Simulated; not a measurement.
**SiPH (singlet): inputs that go wrong at distance Si1–P2 = 5.186 Å**

2 inputs are run for SiPH (singlet) as typed; the log has to tell whether the result can be used and what must change.

Computed with an electronic-structure code, Gaussian basis. Level: the settings change from run to run.

19 further runs of the same task are left out: 1 for a known fault of the program, 15 that didn't finish, 3 set aside as unsound or not needed.

### 1 The system

The geometry derives from a PBE0/def2-TZVP stationary point (not a proven minimum). One bond is set to the value named and the two fragments are kept rigid.

3 atoms, charge 0, spin multiplicity 1.

Atoms are counted from 1 here; the program's logs count them from 0.

Bond lengths: Si1–H3 1.483 Å.

### 2 Try 1

File in.yaml:

```yaml
crystal:
  periodic: [false, false, false]
  atoms:
    - {symbol: Si, position_ang: [0.000000, 0.000000, 1.234333]}
    - {symbol: P, position_ang: [0.000000, 0.000000, -3.951667]}
    - {symbol: H, position_ang: [0.000000, 0.000000, 2.717333]}
basis:
  gaussian: {orbitals: 6-31G, fitting: {mean_field: def2-universal-jkfit}}
correlation: {active_space: {window: {electrons: 2, orbitals: 2}}}
magnetization: {spin_polarized: true, initial_magnetization: 0}
```

The run is started by

```
> dft run in.yaml --threads 1 --pin off --events-out ev --progress --plain --max-ram 2393MiB
```

Output:

```text
Error: invalid value for `correlation.active_space`: it starts from restricted Hartree–Fock orbitals; set hamiltonian.xc: hf without magnetization.spin_polarized
```

Run time: 0.03 s. Hardware: 1 thread of Arm Neoverse V2, shared host.

Diagnosis: The run was refused. An active space is asked on unrestricted orbitals. To mend it, drop spin_polarized: true.

### 3 Try 2

File in.yaml:

```yaml
crystal:
  periodic: [false, false, false]
  atoms:
    - {symbol: Si, position_ang: [0.000000, 0.000000, 1.234333]}
    - {symbol: P, position_ang: [0.000000, 0.000000, -3.951667]}
    - {symbol: H, position_ang: [0.000000, 0.000000, 2.717333]}
basis:
  gaussian: {orbitals: def2-mTZVP}
magnetization: {spin_polarized: false}
correlation: {method: ccsd_t, frozen_orbitals: {Si: 20}}
output: {forces: true}
```

Launched as before.

Output:

```text
Functional definition: HF
  name "HF"
  cite "Fock, Z. Phys. 61, 126 (1930) doi:10.1007/BF01340294"
  parent pbe
  exchange = exact_x
  correlation = 0
Error: "frozen_orbitals" has no count for P
```

Wall time 0.03 s (1 thread of Arm Neoverse V2, shared host).

Diagnosis: The run was refused. The frozen-orbital counts are incomplete or too large. Fix: leave frozen_orbitals out, or give each element a count that its core has.

### 4 Summary

| try | level | ended | cause | time |
| --- | --- | --- | --- | --- |
| 1 | CASSCF(2,2)/6-31G | refused | an active space is asked on unrestricted orbitals | 0.03 s |
| 2 | CCSD(T) on RHF/def2-mTZVP | refused | the frozen-orbital counts are incomplete or too large | 0.03 s |

2 refused.
